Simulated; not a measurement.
# BSiNH (doublet): PBE, BLYP, r2SCAN, B97M-V, PBE0, B3LYP, wB97M-V, B2PLYP over vertical spin and charge gaps, def2-QZVPP, part 2 of 3

Gaussian basis; def2-QZVPP, all electrons in the functionals, frozen cores in the correlation of double hybrids and RPA.

**14. B97M-V, charge 0, doublet**

Input file in.yaml:

```yaml
crystal:
  periodic: [false, false, false]
  atoms:
    - {symbol: N, position_ang: [0.000000, 0.000000, 0.872300]}
    - {symbol: B, position_ang: [0.000000, 0.000000, -0.373400]}
    - {symbol: Si, position_ang: [0.000000, 0.000000, -2.364200]}
    - {symbol: H, position_ang: [0.000000, 0.000000, 1.865300]}
basis:
  gaussian: {orbitals: "def2-QZVPP.json"}
magnetization: {spin_polarized: true, initial_magnetization: 1}
hamiltonian: {xc: {name: B97M-V}}
```

Run with:

```sh
$ dft run in.yaml --threads 1 --pin off --events-out ev --progress --plain --max-ram 2393MiB
```

The log of the run, shortened:

```text
Functional definition: B97M-V
  name "B97M-V"
  cite "Mardirossian & Head-Gordon, J. Chem. Phys. 142, 074111 (2015) doi:10.1063/1.4907719"
  cite "Becke, J. Chem. Phys. 107, 8554 (1997) doi:10.1063/1.475007"
  cite "Vydrov & Van Voorhis, J. Chem. Phys. 133, 244103 (2010) doi:10.1063/1.3521275"
  # Of w^i u^j: cxij and so on, Table III.
[...]
  gx(w, u) = cx00 + cx01*u + cx02*u^2 + (cx10 + cx11*u)*w
[...]
  gos(w, u) = cos00 + cos01*u + cos03*u^3 + cos10*w + cos32*w^3*u^2
[...]
      + integral(e_c_pw_mod_opposite_spin*gos(b97_w_opposite, b97_u_opposite)) + vv10(b, c)
783 factors; their error is unknown
[...]
mean field -10057.05438695 eV, -369.5899318040 hartree, gradient 2.8e-5 eV, S^2 0.755279; 2 other end points of the search recorded, 0 dependent functions left out
reference -10057.05444192 eV, -369.5899338242 hartree; 14, 13 occupied and 200, 201 virtual orbitals, 783 factors
Total energy: -10057.05444192 eV, -369.5899338242 hartree
```

Run time: 34 s. Hardware: 1 thread of Arm Neoverse V2, shared host; peak memory 0.47 GiB.

From the report: ⟨S²⟩ of the determinant 0.755 (pure doublet: 0.75).

**15. B97M-V, charge 0, quartet**

in.yaml, as its differences from that of step 14:

```diff
@@ -9,3 +9,3 @@
   gaussian: {orbitals: "def2-QZVPP.json"}
-magnetization: {spin_polarized: true, initial_magnetization: 1}
+magnetization: {spin_polarized: true, initial_magnetization: 3}
 hamiltonian: {xc: {name: B97M-V}}
```

Launched as before.

The log of the run, shortened:

```text
Functional definition: B97M-V
  name "B97M-V"
  cite "Mardirossian & Head-Gordon, J. Chem. Phys. 142, 074111 (2015) doi:10.1063/1.4907719"
  cite "Becke, J. Chem. Phys. 107, 8554 (1997) doi:10.1063/1.475007"
  cite "Vydrov & Van Voorhis, J. Chem. Phys. 133, 244103 (2010) doi:10.1063/1.3521275"
  # Of w^i u^j: cxij and so on, Table III.
[...]
  gx(w, u) = cx00 + cx01*u + cx02*u^2 + (cx10 + cx11*u)*w
[...]
  gos(w, u) = cos00 + cos01*u + cos03*u^3 + cos10*w + cos32*w^3*u^2
[...]
      + integral(e_c_pw_mod_opposite_spin*gos(b97_w_opposite, b97_u_opposite)) + vv10(b, c)
783 factors; their error is unknown
[...]
mean field -10055.55571806 eV, -369.5348567382 hartree, gradient 3.5e-5 eV, S^2 3.753117; 3 other end points of the search recorded, 0 dependent functions left out
reference -10055.55577451 eV, -369.5348588128 hartree; 15, 12 occupied and 199, 202 virtual orbitals, 783 factors
Total energy: -10055.55577451 eV, -369.5348588128 hartree
```

Run time: 46 s. Hardware: 1 thread of Arm Neoverse V2, shared host; peak memory 0.5 GiB.

From the report: ⟨S²⟩ of the determinant 3.753 (pure quartet: 3.75).

From charge 0, doublet: +34.6 kcal/mol.

**16. B97M-V, charge 1, singlet**

in.yaml, as its differences from that of step 15:

```diff
@@ -9,3 +9,4 @@
   gaussian: {orbitals: "def2-QZVPP.json"}
-magnetization: {spin_polarized: true, initial_magnetization: 3}
+total_charge: 1
+magnetization: {spin_polarized: true, initial_magnetization: 0}
 hamiltonian: {xc: {name: B97M-V}}
```

The command is unchanged.

The log of the run, shortened:

```text
Functional definition: B97M-V
  name "B97M-V"
  cite "Mardirossian & Head-Gordon, J. Chem. Phys. 142, 074111 (2015) doi:10.1063/1.4907719"
  cite "Becke, J. Chem. Phys. 107, 8554 (1997) doi:10.1063/1.475007"
  cite "Vydrov & Van Voorhis, J. Chem. Phys. 133, 244103 (2010) doi:10.1063/1.3521275"
  # Of w^i u^j: cxij and so on, Table III.
[...]
  gx(w, u) = cx00 + cx01*u + cx02*u^2 + (cx10 + cx11*u)*w
[...]
  gos(w, u) = cos00 + cos01*u + cos03*u^3 + cos10*w + cos32*w^3*u^2
[...]
      + integral(e_c_pw_mod_opposite_spin*gos(b97_w_opposite, b97_u_opposite)) + vv10(b, c)
783 factors; their error is unknown
[...]
mean field -10049.22619283 eV, -369.3022509763 hartree, gradient 3.1e-5 eV, S^2 0.000000; 2 other end points of the search recorded, 0 dependent functions left out
reference -10049.22624899 eV, -369.3022530402 hartree; 13, 13 occupied and 201, 201 virtual orbitals, 783 factors
Total energy: -10049.22624899 eV, -369.3022530402 hartree
```

Run time: 26 s. Hardware: 1 thread of Arm Neoverse V2, shared host; peak memory 0.34 GiB.

From the report: ⟨S²⟩ of the determinant 0.000 (pure singlet: 0.00).

From charge 0, doublet: +180.5 kcal/mol.

**17. B97M-V, charge 1, triplet**

in.yaml, as its differences from that of step 16:

```diff
@@ -10,3 +10,3 @@
 total_charge: 1
-magnetization: {spin_polarized: true, initial_magnetization: 0}
+magnetization: {spin_polarized: true, initial_magnetization: 2}
 hamiltonian: {xc: {name: B97M-V}}
```

Launched as before.

The log of the run, shortened:

```text
Functional definition: B97M-V
  name "B97M-V"
  cite "Mardirossian & Head-Gordon, J. Chem. Phys. 142, 074111 (2015) doi:10.1063/1.4907719"
  cite "Becke, J. Chem. Phys. 107, 8554 (1997) doi:10.1063/1.475007"
  cite "Vydrov & Van Voorhis, J. Chem. Phys. 133, 244103 (2010) doi:10.1063/1.3521275"
  # Of w^i u^j: cxij and so on, Table III.
[...]
  gx(w, u) = cx00 + cx01*u + cx02*u^2 + (cx10 + cx11*u)*w
[...]
  gos(w, u) = cos00 + cos01*u + cos03*u^3 + cos10*w + cos32*w^3*u^2
[...]
      + integral(e_c_pw_mod_opposite_spin*gos(b97_w_opposite, b97_u_opposite)) + vv10(b, c)
783 factors; their error is unknown
[...]
mean field -10047.24081372 eV, -369.2292896398 hartree, gradient 3.9e-6 eV, S^2 2.041659; 11 other end points of the search recorded, 0 dependent functions left out
reference -10047.24087508 eV, -369.2292918948 hartree; 14, 12 occupied and 200, 202 virtual orbitals, 783 factors
Total energy: -10047.24087508 eV, -369.2292918948 hartree
```

Run time: 2.2 min. Hardware: 1 thread of Arm Neoverse V2, shared host; peak memory 0.67 GiB.

From the report: ⟨S²⟩ of the determinant 2.042 (pure triplet: 2.00).

From charge 0, doublet: +226.3 kcal/mol.

**18. PBE0, charge 0, doublet**

in.yaml, as its differences from that of step 17:

```diff
@@ -9,4 +9,4 @@
   gaussian: {orbitals: "def2-QZVPP.json"}
-total_charge: 1
-magnetization: {spin_polarized: true, initial_magnetization: 2}
-hamiltonian: {xc: {name: B97M-V}}
+magnetization: {spin_polarized: true, initial_magnetization: 1}
+hamiltonian: {xc: {name: PBE0}}
+output: {orbitals: {seedname: orbitals}}
```

Launched as before.

The log of the run, shortened:

```text
Functional definition: PBE0
  name "PBE0"
  cite "Adamo & Barone, J. Chem. Phys. 110, 6158 (1999) doi:10.1063/1.478522"
  cite "Perdew, Burke & Ernzerhof, Phys. Rev. Lett. 77, 3865 (1996) doi:10.1103/PhysRevLett.77.3865"
  parent pbe
[...]
803 factors; their error is unknown
[...]
mean field -10052.98377964 eV, -369.4403397445 hartree, gradient 3.1e-5 eV, S^2 0.757807; 1 other end points of the search recorded, 0 dependent functions left out
reference -10052.98380849 eV, -369.4403408048 hartree; 14, 13 occupied and 200, 201 virtual orbitals, 803 factors
Total energy: -10052.98380849 eV, -369.4403408048 hartree
```

Wall time 13 s (1 thread of Arm Neoverse V2, shared host); peak memory 0.41 GiB.

From the report: ⟨S²⟩ of the determinant 0.758 (pure doublet: 0.75).

**19. PBE0, charge 0, quartet**

in.yaml, as its differences from that of step 18:

```diff
@@ -9,3 +9,3 @@
   gaussian: {orbitals: "def2-QZVPP.json"}
-magnetization: {spin_polarized: true, initial_magnetization: 1}
+magnetization: {spin_polarized: true, initial_magnetization: 3}
 hamiltonian: {xc: {name: PBE0}}
```

Same command.

The log of the run, shortened:

```text
Functional definition: PBE0
  name "PBE0"
  cite "Adamo & Barone, J. Chem. Phys. 110, 6158 (1999) doi:10.1063/1.478522"
  cite "Perdew, Burke & Ernzerhof, Phys. Rev. Lett. 77, 3865 (1996) doi:10.1103/PhysRevLett.77.3865"
  parent pbe
[...]
803 factors; their error is unknown
[...]
mean field -10051.61681783 eV, -369.3901048248 hartree, gradient 2.4e-5 eV, S^2 3.751679; 0 other end points of the search recorded, 0 dependent functions left out
reference -10051.61684809 eV, -369.3901059367 hartree; 15, 12 occupied and 199, 202 virtual orbitals, 803 factors
Total energy: -10051.61684809 eV, -369.3901059367 hartree
```

It took 8.5 s on 1 thread of Arm Neoverse V2, shared host; peak memory 0.41 GiB.

From the report: ⟨S²⟩ of the determinant 3.752 (pure quartet: 3.75).

From charge 0, doublet: +31.5 kcal/mol.

**20. PBE0, charge 1, singlet**

in.yaml, as its differences from that of step 19:

```diff
@@ -9,3 +9,4 @@
   gaussian: {orbitals: "def2-QZVPP.json"}
-magnetization: {spin_polarized: true, initial_magnetization: 3}
+total_charge: 1
+magnetization: {spin_polarized: true, initial_magnetization: 0}
 hamiltonian: {xc: {name: PBE0}}
```

The command is unchanged.

The log of the run, shortened:

```text
Functional definition: PBE0
  name "PBE0"
  cite "Adamo & Barone, J. Chem. Phys. 110, 6158 (1999) doi:10.1063/1.478522"
  cite "Perdew, Burke & Ernzerhof, Phys. Rev. Lett. 77, 3865 (1996) doi:10.1103/PhysRevLett.77.3865"
  parent pbe
[...]
803 factors; their error is unknown
[...]
mean field -10044.98657670 eV, -369.1464479571 hartree, gradient 4.1e-5 eV, S^2 0.000000; 2 other end points of the search recorded, 0 dependent functions left out
reference -10044.98660568 eV, -369.1464490223 hartree; 13, 13 occupied and 201, 201 virtual orbitals, 803 factors
Total energy: -10044.98660568 eV, -369.1464490223 hartree
```

It took 12 s on 1 thread of Arm Neoverse V2, shared host; peak memory 0.41 GiB.

From the report: ⟨S²⟩ of the determinant 0.000 (pure singlet: 0.00).

From charge 0, doublet: +184.4 kcal/mol.

**21. PBE0, charge 1, triplet**

in.yaml, as its differences from that of step 20:

```diff
@@ -10,3 +10,3 @@
 total_charge: 1
-magnetization: {spin_polarized: true, initial_magnetization: 0}
+magnetization: {spin_polarized: true, initial_magnetization: 2}
 hamiltonian: {xc: {name: PBE0}}
```

Same command.

The log of the run, shortened:

```text
Functional definition: PBE0
  name "PBE0"
  cite "Adamo & Barone, J. Chem. Phys. 110, 6158 (1999) doi:10.1063/1.478522"
  cite "Perdew, Burke & Ernzerhof, Phys. Rev. Lett. 77, 3865 (1996) doi:10.1103/PhysRevLett.77.3865"
  parent pbe
[...]
803 factors; their error is unknown
[...]
mean field -10043.18180691 eV, -369.0801238910 hartree, gradient 2.4e-5 eV, S^2 2.023229; 4 other end points of the search recorded, 0 dependent functions left out
reference -10043.18183933 eV, -369.0801250823 hartree; 14, 12 occupied and 200, 202 virtual orbitals, 803 factors
Total energy: -10043.18183933 eV, -369.0801250823 hartree
```

Run time: 20 s. Hardware: 1 thread of Arm Neoverse V2, shared host; peak memory 0.41 GiB.

From the report: ⟨S²⟩ of the determinant 2.023 (pure triplet: 2.00).

From charge 0, doublet: +226.0 kcal/mol.

**22. B3LYP, charge 0, doublet**

in.yaml, as its differences from that of step 21:

```diff
@@ -9,5 +9,3 @@
   gaussian: {orbitals: "def2-QZVPP.json"}
-total_charge: 1
-magnetization: {spin_polarized: true, initial_magnetization: 2}
-hamiltonian: {xc: {name: PBE0}}
-output: {orbitals: {seedname: orbitals}}
+magnetization: {spin_polarized: true, initial_magnetization: 1}
+hamiltonian: {xc: {name: B3LYP}}
```

The command is unchanged.

The log of the run, shortened:

```text
Functional definition: B3LYP
  name "B3LYP"
  cite "Stephens, Devlin, Chabalowski & Frisch, J. Phys. Chem. 98, 11623 (1994) doi:10.1021/j100096a001"
  cite "Becke, Phys. Rev. A 38, 3098 (1988) doi:10.1103/PhysRevA.38.3098"
  cite "Lee, Yang & Parr, Phys. Rev. B 37, 785 (1988) doi:10.1103/PhysRevB.37.785"
  cite "Vosko, Wilk & Nusair, Can. J. Phys. 58, 1200 (1980) doi:10.1139/p80-159"
[...]
798 factors; their error is unknown
[...]
mean field -10059.84018204 eV, -369.6923078853 hartree, gradient 2.9e-5 eV, S^2 0.755505; 3 other end points of the search recorded, 0 dependent functions left out
reference -10059.84039233 eV, -369.6923156135 hartree; 14, 13 occupied and 200, 201 virtual orbitals, 798 factors
Total energy: -10059.84039233 eV, -369.6923156135 hartree
```

Run time: 20 s. Hardware: 1 thread of Arm Neoverse V2, shared host; peak memory 0.42 GiB.

From the report: ⟨S²⟩ of the determinant 0.756 (pure doublet: 0.75).

**23. B3LYP, charge 0, quartet**

in.yaml, as its differences from that of step 22:

```diff
@@ -9,3 +9,3 @@
   gaussian: {orbitals: "def2-QZVPP.json"}
-magnetization: {spin_polarized: true, initial_magnetization: 1}
+magnetization: {spin_polarized: true, initial_magnetization: 3}
 hamiltonian: {xc: {name: B3LYP}}
```

The command is unchanged.

The log of the run, shortened:

```text
Functional definition: B3LYP
  name "B3LYP"
  cite "Stephens, Devlin, Chabalowski & Frisch, J. Phys. Chem. 98, 11623 (1994) doi:10.1021/j100096a001"
  cite "Becke, Phys. Rev. A 38, 3098 (1988) doi:10.1103/PhysRevA.38.3098"
  cite "Lee, Yang & Parr, Phys. Rev. B 37, 785 (1988) doi:10.1103/PhysRevB.37.785"
  cite "Vosko, Wilk & Nusair, Can. J. Phys. 58, 1200 (1980) doi:10.1139/p80-159"
[...]
798 factors; their error is unknown
[...]
mean field -10058.18029303 eV, -369.6313080892 hartree, gradient 1.7e-5 eV, S^2 3.751757; 0 other end points of the search recorded, 0 dependent functions left out
reference -10058.18050169 eV, -369.6313157573 hartree; 15, 12 occupied and 199, 202 virtual orbitals, 798 factors
Total energy: -10058.18050169 eV, -369.6313157573 hartree
```

Wall time 10 s (1 thread of Arm Neoverse V2, shared host); peak memory 0.41 GiB.

From the report: ⟨S²⟩ of the determinant 3.752 (pure quartet: 3.75).

From charge 0, doublet: +38.3 kcal/mol.

**24. B3LYP, charge 1, singlet**

in.yaml, as its differences from that of step 23:

```diff
@@ -9,3 +9,4 @@
   gaussian: {orbitals: "def2-QZVPP.json"}
-magnetization: {spin_polarized: true, initial_magnetization: 3}
+total_charge: 1
+magnetization: {spin_polarized: true, initial_magnetization: 0}
 hamiltonian: {xc: {name: B3LYP}}
```

The command is unchanged.

The log of the run, shortened:

```text
Functional definition: B3LYP
  name "B3LYP"
  cite "Stephens, Devlin, Chabalowski & Frisch, J. Phys. Chem. 98, 11623 (1994) doi:10.1021/j100096a001"
  cite "Becke, Phys. Rev. A 38, 3098 (1988) doi:10.1103/PhysRevA.38.3098"
  cite "Lee, Yang & Parr, Phys. Rev. B 37, 785 (1988) doi:10.1103/PhysRevB.37.785"
  cite "Vosko, Wilk & Nusair, Can. J. Phys. 58, 1200 (1980) doi:10.1139/p80-159"
[...]
798 factors; their error is unknown
[...]
mean field -10051.95399360 eV, -369.4024958057 hartree, gradient 7.8e-6 eV, S^2 0.000000; 2 other end points of the search recorded, 0 dependent functions left out
reference -10051.95420983 eV, -369.4025037519 hartree; 13, 13 occupied and 201, 201 virtual orbitals, 798 factors
Total energy: -10051.95420983 eV, -369.4025037519 hartree
```

It took 12 s on 1 thread of Arm Neoverse V2, shared host; peak memory 0.41 GiB.

From the report: ⟨S²⟩ of the determinant 0.000 (pure singlet: 0.00).

From charge 0, doublet: +181.9 kcal/mol.

**25. B3LYP, charge 1, triplet**

in.yaml, as its differences from that of step 24:

```diff
@@ -10,3 +10,3 @@
 total_charge: 1
-magnetization: {spin_polarized: true, initial_magnetization: 0}
+magnetization: {spin_polarized: true, initial_magnetization: 2}
 hamiltonian: {xc: {name: B3LYP}}
```

Same command.

The log of the run, shortened:

```text
Functional definition: B3LYP
  name "B3LYP"
  cite "Stephens, Devlin, Chabalowski & Frisch, J. Phys. Chem. 98, 11623 (1994) doi:10.1021/j100096a001"
  cite "Becke, Phys. Rev. A 38, 3098 (1988) doi:10.1103/PhysRevA.38.3098"
  cite "Lee, Yang & Parr, Phys. Rev. B 37, 785 (1988) doi:10.1103/PhysRevB.37.785"
  cite "Vosko, Wilk & Nusair, Can. J. Phys. 58, 1200 (1980) doi:10.1139/p80-159"
[...]
798 factors; their error is unknown
[...]
mean field -10049.93399275 eV, -369.3282621435 hartree, gradient 1.9e-5 eV, S^2 2.012738; 8 other end points of the search recorded, 0 dependent functions left out
reference -10049.93421121 eV, -369.3282701719 hartree; 14, 12 occupied and 200, 202 virtual orbitals, 798 factors
Total energy: -10049.93421121 eV, -369.3282701719 hartree
```

Run time: 41 s. Hardware: 1 thread of Arm Neoverse V2, shared host; peak memory 0.54 GiB.

From the report: ⟨S²⟩ of the determinant 2.013 (pure triplet: 2.00).

From charge 0, doublet: +228.4 kcal/mol.

[end of part 2 of 3]
